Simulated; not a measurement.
Li (bcc (W type)): measured values beside static-lattice DFT from the program (plane waves, PAW), each functional on its own relaxed cell.

Basis and source of the measured values:
- a, V: static lattice; 0 K; as given in Gábor I. Csonka, John P. Perdew, Adrienn Ruzsinszky et al., Physical Review B (2009), arXiv:0903.4037
- B₀: static lattice; 0 K; corrected for temperature and zero-point phonon effects; as given in H. Levämäki, M. P. J. Punkkinen, K. Kokko et al., Physical Review B (2014), arXiv:1402.3671

```csv
quantity,measured,PBEsol,r²SCAN
a (Å),(withheld),3.434,3.476
V (Å³/atom),(withheld),20.24,21.00
B₀ (GPa),(withheld),13.7,13.1
```

Q: Complete the blanks.

A: 
- a (Å), measured: 3.449
- V (Å³/atom), measured: 20.51
- B₀ (GPa), measured: 13.8

Errors where the measurement is reduced to the static lattice: a: PBEsol -0.4 %, r²SCAN 0.8 %; V: PBEsol -1.3 %, r²SCAN 2.4 %; B₀: PBEsol -0.5 %, r²SCAN -5.2 %.

All cells were relaxed under the symmetry of their starts (and spin orders); stability against distortions was not tested throughout.

Potentials: the earlier of the program's two PAW sets. The files were generated under PBE; for other functionals the program regenerates the frozen cores, and for LDA and PBEsol the local potential too.

The program is a plane-wave DFT code.
